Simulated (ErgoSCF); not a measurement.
# CH5N (methylamine) at B3LYP/6-31G

Aim: the energy of CH5N (methylamine). 

The results are computed with ErgoSCF 3.8.

**Experimental background.**

NIST CCCBDB quotes, for the gas: dipole moment 1.31 D.

The runs below try to reproduce these values; the comparison stands at the end.

## (1) The structure to begin with

The species is CH5N (7 atoms), typed as a singlet with charge 0. SMILES: `CN`. Geometry: relaxed at PBE0-D4/def2-TZVP.

Bond lengths: C1–N2 1.453 Å, C1–H3 1.100 Å, C1–H4 1.092 Å, C1–H5 1.092 Å, N2–H6 1.012 Å, N2–H7 1.012 Å. Angles: C1–N2–H6 110.6°, C1–N2–H7 110.6°, N2–C1–H3 115.4°, N2–C1–H4 109.4°, N2–C1–H5 109.4°, H6–N2–H7 106.7°, H3–C1–H4 107.7°, H3–C1–H5 107.7°, H4–C1–H5 106.9°.

## (2) A single-point energy at B3LYP/6-31G

File ergo.in:

```
set_nthreads(1)
molecule_inline Angstrom
C  -0.473800 -0.138400 -0.281500
N  0.801600 0.390900 0.170500
H  -0.984400 -0.806400 0.427500
H  -0.327200 -0.690700 -1.212500
H  -1.150500 0.689300 -0.505500
H  1.448000 -0.360600 0.373500
H  0.686300 0.915800 1.027900
EOF
scf.output_mulliken_pop = 1
XC.sparse_mode = 0
tmpdir = "."
scf.max_number_of_iterations = 120
XC.radint = 1e-11
XC.angint = 41
basis = "6-31G"
scf.use_diagonalization = 1
run "B3LYP-G"
```

The basis set 6-31G is read from a file made from the Basis Set Exchange's data (not shown).

Command:

```sh
$ ergo ergo.in
```

Standard output:

```text
INMA ERGO version 3.8
[... 18 lines left out ...]
INDF Weighted mixed functional:
[... 25 lines left out ...]
INSC nuclearEnergy, energy_2el, energy = 42.140878, 97.194201, -89.602478
[... 16 lines left out ...]
INSC nuclearEnergy, energy_2el, energy = 42.140878, 79.951351, -95.358997
[... 17 lines left out ...]
INSC nuclearEnergy, energy_2el, energy = 42.140878, 73.778259, -95.821796
[... 17 lines left out ...]
INSC nuclearEnergy, energy_2el, energy = 42.140878, 73.778676, -95.823530
[... 15 lines left out ...]
INSC nuclearEnergy, energy_2el, energy = 42.140878, 73.782579, -95.823628
[... 15 lines left out ...]
INSC nuclearEnergy, energy_2el, energy = 42.140878, 73.782159, -95.823628
[... 15 lines left out ...]
INSC nuclearEnergy, energy_2el, energy = 42.140878, 73.782039, -95.823628
[... 10 lines left out ...]
RESC CONVERGED after  15 iterations.
[... 2 lines left out ...]
INSC SCF: dipole_moment_x [atomic units] =      -0.20674466
[... 1 line left out ...]
INSC SCF: dipole_moment_z [atomic units] =       0.50634050
[... 8 lines left out ...]
INSC Sum of Mulliken atomic charges:       0.0000000
```

Run time: 2.8 s. Hardware: 1 thread of Arm Neoverse V2, shared host; peak memory 0.26 GiB.

## (3) Outcome

At B3LYP/6-31G:

```
     quantity         value
 total energy  -95.82363 Eh
dipole moment        1.70 D
```

The measured dipole moment is 1.31 D (NIST CCCBDB); the computed value is 0.39 D (30 %) too high.
